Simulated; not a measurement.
# SiP₂ (singlet): PBE, r2SCAN, PBE0, B3LYP, wB97M-V, B2PLYP, RPA-PBE over vertical spin and charge gaps, cc-pVTZ

Aim: run SiP₂ (singlet) with these functionals over vertical spin and charge gaps, and hold them against the top wave-function level at the same points.

Computed with an electronic-structure code, Gaussian basis. Level: cc-pVTZ, all electrons in the functionals, frozen cores in the correlation of double hybrids and RPA.

The runs, in order: PBE, r2SCAN, PBE0, B3LYP, wB97M-V, B2PLYP, RPA-PBE, at charge 0, singlet; charge 1, doublet.

2 further runs of the same task are left out: 2 set aside as unsound or not needed.

**1. What is computed**

The geometry is a PBE0/def2-TZVP stationary point (not a proven minimum).

3 atoms, charge 0, spin multiplicity 1.

Atoms are counted from 1 here; the program's logs count them from 0.

Bond lengths: P1–P2 2.051 Å, P1–Si3 2.217 Å, P2–Si3 2.217 Å. Angles: P2–P1–Si3 62.5°, P1–P2–Si3 62.5°, P1–Si3–P2 55.1°.

No dispersion term is added; wB97M-V holds VV10 nonlocal correlation. B3LYP takes the VWN-RPA correlation.

The geometry shown and the zero of energy belong to the point charge 0, singlet. The yardstick, RCCSD(T), and other wave-function levels (R restricted, U unrestricted, valence and pair active spaces) come from earlier runs.

**2. PBE, charge 0, singlet**

The input, in.yaml:

```yaml
crystal:
  periodic: [false, false, false]
  atoms:
    - {symbol: P, position_ang: [0.000000, -1.025294, 0.613145]}
    - {symbol: P, position_ang: [0.000000, 1.025294, 0.613145]}
    - {symbol: Si, position_ang: [0.000000, 0.000000, -1.352400]}
basis:
  gaussian: {orbitals: cc-pVTZ}
hamiltonian: {xc: {name: PBE}}
output: {orbitals: {seedname: orbitals}}
```

Command:

```sh
> dft run in.yaml --threads 1 --pin off --events-out ev --progress --plain --max-ram 4096MiB --backend cpu
```

The log of the run:

```text
Functional definition: PBE
  name "PBE"
  cite "Perdew, Burke & Ernzerhof, Phys. Rev. Lett. 77, 3865 (1996) doi:10.1103/PhysRevLett.77.3865"
  parent pbe
  parameter kappa = 0.804
  parameter beta = 0.06672455060314922
  exchange = pbe_x(kappa = kappa, mu = beta*pi^2/3)
  correlation = pbe_c(beta = beta)
805 factors; their error is unknown
mean field evaluation 1: about -26441.2470 eV, gradient 2.3e1 eV
mean field evaluation 2: about -26439.3926 eV, gradient 3.2e1 eV
mean field evaluation 4: about -26442.9802 eV, gradient 3.7e0 eV
mean field evaluation 8: about -26442.9911 eV, gradient 3.2e-2 eV
mean field -26442.99111540 eV, -971.7619997879 hartree, gradient 1.6e-5 eV, S^2 0.000000; 0 other end points of the search recorded, 0 dependent functions left out
reference -26442.99114181 eV, -971.7620007585 hartree; 22, 22 occupied and 80, 80 virtual orbitals, 805 factors
Total energy: -26442.99114181 eV, -971.7620007585 hartree
```

It took 1.1 s on 1 thread of AMD EPYC 7R13, shared host.

**3. PBE, charge 1, doublet**

in.yaml, as its differences from that of step 2:

```diff
@@ -8,2 +8,4 @@
   gaussian: {orbitals: cc-pVTZ}
+total_charge: 1
+magnetization: {spin_polarized: true, initial_magnetization: 1}
 hamiltonian: {xc: {name: PBE}}
```

Command:

```sh
> dft run in.yaml --threads 2 --pin off --events-out ev --progress --plain --max-ram 24576MiB --backend cuda --devices 0, --max-vram 18GiB
```

The log of the run, shortened:

```text
Functional definition: PBE
  name "PBE"
  cite "Perdew, Burke & Ernzerhof, Phys. Rev. Lett. 77, 3865 (1996) doi:10.1103/PhysRevLett.77.3865"
  parent pbe
[...]
805 factors; their error is unknown
[...]
mean field -26434.29467586 eV, -971.4424115295 hartree, gradient 9.4e-6 eV, S^2 0.754550; 10 other end points of the search recorded, 0 dependent functions left out
reference -26434.29470438 eV, -971.4424125775 hartree; 22, 21 occupied and 80, 81 virtual orbitals, 805 factors
Total energy: -26434.29470438 eV, -971.4424125775 hartree
```

It took 24 s on 1 × H100 (card shared with other runs) with 2 threads of AMD EPYC 7R13, shared host; peak host memory 0.77 GiB.

From the report: ⟨S²⟩ of the determinant 0.755 (pure doublet: 0.75).

From charge 0, singlet: +8.696 eV.

**4. r2SCAN, charge 0, singlet**

in.yaml, as its differences from that of step 3:

```diff
@@ -8,5 +8,2 @@
   gaussian: {orbitals: cc-pVTZ}
-total_charge: 1
-magnetization: {spin_polarized: true, initial_magnetization: 1}
-hamiltonian: {xc: {name: PBE}}
-output: {orbitals: {seedname: orbitals}}
+hamiltonian: {xc: {name: r2SCAN}}
```

Command:

```sh
> dft run in.yaml --threads 1 --pin off --events-out ev --progress --plain --max-ram 4096MiB --backend cpu
```

The log of the run:

```text
Functional definition: r2SCAN
  name "r2SCAN"
  cite "Furness, Kaplan, Ning, Perdew & Sun, J. Phys. Chem. Lett. 11, 8208 (2020) doi:10.1021/acs.jpclett.0c02405"
  cite "Furness, Kaplan, Ning, Perdew & Sun, J. Phys. Chem. Lett. 11, 9248 (2020) doi:10.1021/acs.jpclett.0c03077"
  parent r2scan
  parameter k0 = 0.174
  parameter k1 = 0.065
  parameter a1 = 4.9479
  exchange = r2scan_x(k0 = k0, k1 = k1, a1 = a1)
  correlation = r2scan_c
805 factors; their error is unknown
mean field evaluation 1: about -26451.8931 eV, gradient 2.0e1 eV
mean field evaluation 2: about -26451.0898 eV, gradient 2.5e1 eV
mean field evaluation 4: about -26453.1951 eV, gradient 2.3e0 eV
mean field evaluation 8: about -26453.2161 eV, gradient 2.5e-2 eV
mean field evaluation 16: about -26453.1765 eV, gradient 3.3e-5 eV
mean field -26453.17653144 eV, -972.1363069235 hartree, gradient 3.3e-5 eV, S^2 0.000000; 0 other end points of the search recorded, 0 dependent functions left out
reference -26453.17653895 eV, -972.1363071995 hartree; 22, 22 occupied and 80, 80 virtual orbitals, 805 factors
Total energy: -26453.17653895 eV, -972.1363071995 hartree
```

Wall time 3.1 s (1 thread of AMD EPYC 7R13, shared host).

**5. r2SCAN, charge 1, doublet**

in.yaml, as its differences from that of step 4:

```diff
@@ -8,2 +8,4 @@
   gaussian: {orbitals: cc-pVTZ}
+total_charge: 1
+magnetization: {spin_polarized: true, initial_magnetization: 1}
 hamiltonian: {xc: {name: r2SCAN}}
```

Command:

```sh
> dft run in.yaml --threads 2 --pin off --events-out ev --progress --plain --max-ram 24576MiB --backend cuda --devices 0, --max-vram 18GiB
```

The log of the run:

```text
Functional definition: r2SCAN
  name "r2SCAN"
  cite "Furness, Kaplan, Ning, Perdew & Sun, J. Phys. Chem. Lett. 11, 8208 (2020) doi:10.1021/acs.jpclett.0c02405"
  cite "Furness, Kaplan, Ning, Perdew & Sun, J. Phys. Chem. Lett. 11, 9248 (2020) doi:10.1021/acs.jpclett.0c03077"
  parent r2scan
  parameter k0 = 0.174
  parameter k1 = 0.065
  parameter a1 = 4.9479
  exchange = r2scan_x(k0 = k0, k1 = k1, a1 = a1)
  correlation = r2scan_c
805 factors; their error is unknown
mean field evaluation 1: about -26438.6153 eV, gradient 2.8e1 eV
mean field evaluation 2: about -26407.8404 eV, gradient 6.7e1 eV
mean field evaluation 4: about -26443.6252 eV, gradient 7.5e0 eV
mean field evaluation 8: about -26444.4179 eV, gradient 1.7e0 eV
mean field evaluation 16: about -26444.4153 eV, gradient 2.2e-3 eV
mean field evaluation 32: about -26444.0003 eV, gradient 1.1e-6 eV
mean field -26444.41533951 eV, -971.8143390586 hartree, gradient 5.7e-6 eV, S^2 0.760366; 5 other end points of the search recorded, 0 dependent functions left out
reference -26444.41534979 eV, -971.8143394364 hartree; 22, 21 occupied and 80, 81 virtual orbitals, 805 factors
Total energy: -26444.41534979 eV, -971.8143394364 hartree
```

Wall time 16 s (1 × H100 (card shared with other runs) with 2 threads of AMD EPYC 7R13, shared host); peak host memory 0.79 GiB.

From the report: ⟨S²⟩ of the determinant 0.760 (pure doublet: 0.75).

From charge 0, singlet: +8.761 eV.

**6. PBE0, charge 0, singlet**

in.yaml, as its differences from that of step 5:

```diff
@@ -8,4 +8,3 @@
   gaussian: {orbitals: cc-pVTZ}
-total_charge: 1
-magnetization: {spin_polarized: true, initial_magnetization: 1}
-hamiltonian: {xc: {name: r2SCAN}}
+hamiltonian: {xc: {name: PBE0}}
+output: {orbitals: {seedname: orbitals}}
```

Command:

```sh
> dft run in.yaml --threads 1 --pin off --events-out ev --progress --plain --max-ram 4096MiB --backend cpu
```

The log of the run:

```text
Functional definition: PBE0
  name "PBE0"
  cite "Adamo & Barone, J. Chem. Phys. 110, 6158 (1999) doi:10.1063/1.478522"
  cite "Perdew, Burke & Ernzerhof, Phys. Rev. Lett. 77, 3865 (1996) doi:10.1103/PhysRevLett.77.3865"
  parent pbe
  parameter a = 0.25
  parameter kappa = 0.804
  parameter beta = 0.06672455060314922
  exchange = (1 - a)*pbe_x(kappa = kappa, mu = beta*pi^2/3) + a*exact_x
  correlation = pbe_c(beta = beta)
852 factors; their error is unknown
mean field evaluation 1: about -26443.9919 eV, gradient 1.6e1 eV
mean field evaluation 2: about -26443.9068 eV, gradient 1.7e1 eV
mean field evaluation 4: about -26444.8698 eV, gradient 1.5e0 eV
mean field evaluation 8: about -26445.0707 eV, gradient 3.9e-2 eV
mean field evaluation 16: about -26445.0707 eV, gradient 1.0e-5 eV
mean field -26445.07067785 eV, -971.8384222985 hartree, gradient 1.0e-5 eV, S^2 0.000000; 0 other end points of the search recorded, 0 dependent functions left out
reference -26445.07069767 eV, -971.8384230267 hartree; 22, 22 occupied and 80, 80 virtual orbitals, 852 factors
Total energy: -26445.07069767 eV, -971.8384230267 hartree
```

Run time: 1.6 s. Hardware: 1 thread of AMD EPYC 7R13, shared host.

The fields below are evaluated on a grid from the run's orbitals.

Frontier orbitals at PBE0/cc-pVTZ, with the share of their density that lies nearest to each atom:

```
orbital  energy (eV)                           lies on
 HOMO-1        -7.17  Si3 53 %; P1, P2 about 23 % each
   HOMO        -6.71  Si3 37 %; P1, P2 about 32 % each
   LUMO        -3.18            P1, P2 about 48 % each
```

ELF in a plane through or near 3 of the atoms.

Values, 10 rows by 14 columns:
```
0.00 0.00 0.00 0.00 0.00 0.00 0.00 0.01 0.03 0.03 0.01 0.00 0.00 0.00
0.00 0.00 0.00 0.00 0.01 0.03 0.14 0.35 0.64 0.72 0.54 0.11 0.00 0.00
0.00 0.01 0.09 0.16 0.17 0.27 0.63 0.83 0.93 0.96 0.92 0.64 0.08 0.00
0.01 0.38 0.80 0.84 0.73 0.71 0.86 0.38 0.46 0.60 0.94 0.70 0.15 0.02
0.18 0.90 0.98 0.91 0.23 0.20 0.77 0.48 0.28 0.59 0.67 0.26 0.03 0.01
0.24 0.93 0.98 0.80 0.60 0.44 0.58 0.63 0.58 0.78 0.52 0.15 0.02 0.00
0.07 0.75 0.95 0.95 0.75 0.76 0.88 0.17 0.79 0.33 0.87 0.53 0.09 0.01
0.00 0.14 0.51 0.61 0.51 0.53 0.80 0.80 0.40 0.91 0.95 0.73 0.15 0.01
0.00 0.00 0.02 0.05 0.07 0.15 0.44 0.71 0.88 0.92 0.85 0.46 0.03 0.00
0.00 0.00 0.00 0.00 0.00 0.01 0.05 0.13 0.32 0.38 0.20 0.02 0.00 0.00
```
The map spans 7.8 Å across and 7.3 Å up, centred on the molecule. Atoms in the plane (x, y in Å): P1 (0.7, -1.0), P2 (0.7, 1.0), Si3 (-1.3, 0.0).

On the surface of density 0.002 e/bohr³ the electrostatic potential runs from -0.24 V near P2 to 1.26 V near Si3.

**7. PBE0, charge 1, doublet**

in.yaml, as its differences from that of step 6:

```diff
@@ -8,2 +8,4 @@
   gaussian: {orbitals: cc-pVTZ}
+total_charge: 1
+magnetization: {spin_polarized: true, initial_magnetization: 1}
 hamiltonian: {xc: {name: PBE0}}
```

Command:

```sh
> dft run in.yaml --threads 2 --pin off --events-out ev --progress --plain --max-ram 24576MiB --backend cuda --devices 0, --max-vram 18GiB
```

The log of the run:

```text
Functional definition: PBE0
  name "PBE0"
  cite "Adamo & Barone, J. Chem. Phys. 110, 6158 (1999) doi:10.1063/1.478522"
  cite "Perdew, Burke & Ernzerhof, Phys. Rev. Lett. 77, 3865 (1996) doi:10.1103/PhysRevLett.77.3865"
  parent pbe
  parameter a = 0.25
  parameter kappa = 0.804
  parameter beta = 0.06672455060314922
  exchange = (1 - a)*pbe_x(kappa = kappa, mu = beta*pi^2/3) + a*exact_x
  correlation = pbe_c(beta = beta)
852 factors; their error is unknown
mean field evaluation 1: about -26431.4199 eV, gradient 2.4e1 eV
mean field evaluation 2: about -26419.0617 eV, gradient 4.7e1 eV
mean field evaluation 4: about -26435.5712 eV, gradient 3.4e0 eV
mean field evaluation 8: about -26435.6590 eV, gradient 8.0e-2 eV
mean field evaluation 16: about -26435.8510 eV, gradient 5.6e-4 eV
mean field evaluation 32: about -26436.2883 eV, gradient 3.2e-4 eV
mean field -26436.28829124 eV, -971.5156755433 hartree, gradient 1.3e-5 eV, S^2 0.758578; 2 other end points of the search recorded, 0 dependent functions left out
reference -26436.28831263 eV, -971.5156763295 hartree; 22, 21 occupied and 80, 81 virtual orbitals, 852 factors
Total energy: -26436.28831263 eV, -971.5156763295 hartree
```

It took 25 s on 1 × H100 (card shared with other runs) with 2 threads of AMD EPYC 7R13, shared host; peak host memory 0.78 GiB.

From the report: ⟨S²⟩ of the determinant 0.759 (pure doublet: 0.75).

From charge 0, singlet: +8.782 eV.

The fields below are evaluated on a grid from the run's orbitals.

Frontier orbitals at PBE0/cc-pVTZ (alpha spin), with the share of their density that lies nearest to each atom:

```
orbital  energy (eV)                           lies on
 HOMO-1       -13.71  Si3 35 %; P1, P2 about 32 % each
   HOMO       -13.40  Si3 55 %; P1, P2 about 23 % each
   LUMO        -9.32            P1, P2 about 48 % each
```

ELF in a plane through or near 3 of the atoms.

Ten even steps from ' ' (0.00) to '@' (0.99):
```
                                                        
                          ....::::::::..                
                        ..--==********==::              
                      ::++##%%%%@@@@@@%%##==..          
                    ..--##%%@@@@@@@@@@@@%%**--          
      ..--++==--::::::++%%%%%%++==**%%@@@@##==..        
    ::++##%%%%##++====**%%**==..==::++@@%%##==..        
  ..**@@@@@@@@%%##++++##%%++..##%%++::##%%**--..        
  ==%%@@@@@@@@==::--..==##**==::::--++##**==::..        
  ++@@@@@@@@%%::**##==..******++++##%%##**--::          
  ++@@@@@@@@%%::**##==..******++++##%%##**--::          
  ==%%@@@@@@@@==::--..==##**==::::::++##**==::..        
  ..**@@@@@@@@%%##++++##%%++..**%%++::##%%**--..        
    ::++##%%%%##++====**%%**==..==::++%%%%##==..        
      ..--++==--::::::++%%%%%%++==**%%@@@@##==..        
                    ..--##%%@@@@@@@@@@@@%%**--          
                      ::++##%%%%@@@@@@%%##==..          
                        ..--==********==::              
                          ....::::::::..                
                                                        
```
The map spans 7.8 Å across and 7.3 Å up, centred on the molecule. Atoms in the plane (x, y in Å): P1 (0.7, -1.0), P2 (0.7, 1.0), Si3 (-1.3, 0.0).

On the surface of density 0.002 e/bohr³ the electrostatic potential runs from 4.73 to 6.63 V.

The spin density lies nearest to Si3 36 %; P1, P2 about 32 % each.

**8. B3LYP, charge 0, singlet**

in.yaml, as its differences from that of step 7:

```diff
@@ -8,5 +8,2 @@
   gaussian: {orbitals: cc-pVTZ}
-total_charge: 1
-magnetization: {spin_polarized: true, initial_magnetization: 1}
-hamiltonian: {xc: {name: PBE0}}
-output: {orbitals: {seedname: orbitals}}
+hamiltonian: {xc: {name: B3LYP}}
```

Command:

```sh
> dft run in.yaml --threads 1 --pin off --events-out ev --progress --plain --max-ram 4096MiB --backend cpu
```

The log of the run, shortened:

```text
Functional definition: B3LYP
  name "B3LYP"
  cite "Stephens, Devlin, Chabalowski & Frisch, J. Phys. Chem. 98, 11623 (1994) doi:10.1021/j100096a001"
  cite "Becke, Phys. Rev. A 38, 3098 (1988) doi:10.1103/PhysRevA.38.3098"
  cite "Lee, Yang & Parr, Phys. Rev. B 37, 785 (1988) doi:10.1103/PhysRevB.37.785"
  cite "Vosko, Wilk & Nusair, Can. J. Phys. 58, 1200 (1980) doi:10.1139/p80-159"
[...]
820 factors; their error is unknown
[...]
mean field -26456.67672917 eV, -972.2649368175 hartree, gradient 1.5e-5 eV, S^2 0.000000; 0 other end points of the search recorded, 0 dependent functions left out
reference -26456.67692264 eV, -972.2649439275 hartree; 22, 22 occupied and 80, 80 virtual orbitals, 820 factors
Total energy: -26456.67692264 eV, -972.2649439275 hartree
```

It took 1.5 s on 1 thread of AMD EPYC 7R13, shared host.

**9. B3LYP, charge 1, doublet**

in.yaml, as its differences from that of step 8:

```diff
@@ -8,2 +8,4 @@
   gaussian: {orbitals: cc-pVTZ}
+total_charge: 1
+magnetization: {spin_polarized: true, initial_magnetization: 1}
 hamiltonian: {xc: {name: B3LYP}}
```

Command:

```sh
> dft run in.yaml --threads 2 --pin off --events-out ev --progress --plain --max-ram 24576MiB --backend cuda --devices 0, --max-vram 18GiB
```

The log of the run, shortened:

```text
Functional definition: B3LYP
  name "B3LYP"
  cite "Stephens, Devlin, Chabalowski & Frisch, J. Phys. Chem. 98, 11623 (1994) doi:10.1021/j100096a001"
  cite "Becke, Phys. Rev. A 38, 3098 (1988) doi:10.1103/PhysRevA.38.3098"
  cite "Lee, Yang & Parr, Phys. Rev. B 37, 785 (1988) doi:10.1103/PhysRevB.37.785"
  cite "Vosko, Wilk & Nusair, Can. J. Phys. 58, 1200 (1980) doi:10.1139/p80-159"
[...]
820 factors; their error is unknown
[...]
mean field -26447.94948833 eV, -971.9442166319 hartree, gradient 1.1e-5 eV, S^2 0.756115; 3 other end points of the search recorded, 0 dependent functions left out
reference -26447.94968125 eV, -971.9442237216 hartree; 22, 21 occupied and 80, 81 virtual orbitals, 820 factors
Total energy: -26447.94968125 eV, -971.9442237216 hartree
```

Run time: 14 s. Hardware: 1 × H100 (card shared with other runs) with 2 threads of AMD EPYC 7R13, shared host; peak host memory 0.78 GiB.

From the report: ⟨S²⟩ of the determinant 0.756 (pure doublet: 0.75).

From charge 0, singlet: +8.727 eV.

**10. wB97M-V, charge 0, singlet**

in.yaml, as its differences from that of step 9:

```diff
@@ -8,4 +8,3 @@
   gaussian: {orbitals: cc-pVTZ}
-total_charge: 1
-magnetization: {spin_polarized: true, initial_magnetization: 1}
-hamiltonian: {xc: {name: B3LYP}}
+hamiltonian: {xc: {name: wB97M-V}}
+output: {orbitals: {seedname: orbitals}}
```

Command:

```sh
> dft run in.yaml --threads 1 --pin off --events-out ev --progress --plain --max-ram 4096MiB --backend cpu
```

The log of the run, shortened:

```text
Functional definition: wB97M-V
  name "wB97M-V"
  cite "Mardirossian & Head-Gordon, J. Chem. Phys. 144, 214110 (2016) doi:10.1063/1.4952647"
  cite "Becke, J. Chem. Phys. 107, 8554 (1997) doi:10.1063/1.475007"
  cite "Vydrov & Van Voorhis, J. Chem. Phys. 133, 244103 (2010) doi:10.1063/1.3521275"
  # Of w^i u^j: cxij and so on, Table III.
[...]
  gx(w, u) = 1 - cx + cx01*u + cx10*w
  gss(w, u) = css00 + css04*u^4 + css10*w + css20*w^2 + css43*w^4*u^3
  gos(w, u) = cos00 + cos10*w + (cos20 + cos21*u)*w^2 + (cos60 + cos61*u)*w^6
[...]
      + integral(e_c_pw_mod_opposite_spin*gos(b97_w_opposite, b97_u_opposite)) + vv10(b, c)
814 factors; their error is unknown
142 factors; integrals over basis functions are off by at most 6.9e-5 eV
[...]
mean field -26453.98303600 eV, -972.1659454193 hartree, gradient 1.5e-5 eV, S^2 0.000000; 0 other end points of the search recorded, 0 dependent functions left out
reference -26453.98306811 eV, -972.1659465995 hartree; 22, 22 occupied and 80, 80 virtual orbitals, 814 factors
Total energy: -26453.98306811 eV, -972.1659465995 hartree
```

Run time: 5.5 s. Hardware: 1 thread of AMD EPYC 7R13, shared host; peak memory 0.26 GiB.

**11. wB97M-V, charge 1, doublet**

in.yaml, as its differences from that of step 10:

```diff
@@ -8,2 +8,4 @@
   gaussian: {orbitals: cc-pVTZ}
+total_charge: 1
+magnetization: {spin_polarized: true, initial_magnetization: 1}
 hamiltonian: {xc: {name: wB97M-V}}
```

Command:

```sh
> dft run in.yaml --threads 2 --pin off --events-out ev --progress --plain --max-ram 24576MiB --backend cuda --devices 0, --max-vram 18GiB
```

The log of the run, shortened:

```text
Functional definition: wB97M-V
  name "wB97M-V"
  cite "Mardirossian & Head-Gordon, J. Chem. Phys. 144, 214110 (2016) doi:10.1063/1.4952647"
  cite "Becke, J. Chem. Phys. 107, 8554 (1997) doi:10.1063/1.475007"
  cite "Vydrov & Van Voorhis, J. Chem. Phys. 133, 244103 (2010) doi:10.1063/1.3521275"
  # Of w^i u^j: cxij and so on, Table III.
[...]
  gx(w, u) = 1 - cx + cx01*u + cx10*w
  gss(w, u) = css00 + css04*u^4 + css10*w + css20*w^2 + css43*w^4*u^3
  gos(w, u) = cos00 + cos10*w + (cos20 + cos21*u)*w^2 + (cos60 + cos61*u)*w^6
[...]
      + integral(e_c_pw_mod_opposite_spin*gos(b97_w_opposite, b97_u_opposite)) + vv10(b, c)
814 factors; their error is unknown
142 factors; integrals over basis functions are off by at most 6.9e-5 eV
[...]
mean field -26445.27818959 eV, -971.8460482139 hartree, gradient 1.5e-6 eV, S^2 0.754098; 1 other end points of the search recorded, 0 dependent functions left out
reference -26445.27822353 eV, -971.8460494615 hartree; 22, 21 occupied and 80, 81 virtual orbitals, 814 factors
Total energy: -26445.27822353 eV, -971.8460494615 hartree
```

It took 16 s on 1 × H100 (card shared with other runs) with 2 threads of AMD EPYC 7R13, shared host; peak host memory 0.87 GiB.

From the report: ⟨S²⟩ of the determinant 0.754 (pure doublet: 0.75).

From charge 0, singlet: +8.705 eV.

**12. B2PLYP, charge 0, singlet**

in.yaml, as its differences from that of step 11:

```diff
@@ -8,5 +8,3 @@
   gaussian: {orbitals: cc-pVTZ}
-total_charge: 1
-magnetization: {spin_polarized: true, initial_magnetization: 1}
-hamiltonian: {xc: {name: wB97M-V}}
-output: {orbitals: {seedname: orbitals}}
+hamiltonian: {xc: {name: B2PLYP}}
+correlation: {electrons: outside_noble_gas}
```

Command:

```sh
> dft run in.yaml --threads 1 --pin off --events-out ev --progress --plain --max-ram 4096MiB --backend cpu
```

The log of the run, shortened:

```text
Functional definition: B2PLYP
  name "B2PLYP"
  cite "Grimme, J. Chem. Phys. 124, 034108 (2006) doi:10.1063/1.2148954"
  cite "Becke, Phys. Rev. A 38, 3098 (1988) doi:10.1103/PhysRevA.38.3098"
  cite "Lee, Yang & Parr, Phys. Rev. B 37, 785 (1988) doi:10.1103/PhysRevB.37.785"
[...]
611 factors; integrals over basis functions are off by at most 7.4e-4 eV
[...]
mean field -26441.95520523 eV, -971.7239307914 hartree, gradient 1.3e-6 eV, S^2 0.000000; 0 other end points of the search recorded, 0 dependent functions left out
15 core orbitals not correlated: weight in the atoms' cores, before any rotation towards them, 1.000 or more for the frozen orbitals, at most 0.000 for the correlated occupied ones
reference -26441.95532882 eV, -971.7239353332 hartree; 7, 7 occupied and 80, 80 virtual orbitals, 611 factors
second order -13.15899517 eV of doubles, -0.00000000 eV of singles
Total energy: -26445.50825752 eV, -971.8545030545 hartree
```

Run time: 3.1 s. Hardware: 1 thread of AMD EPYC 7R13, shared host.

(Part 1 of 2 ends here.)
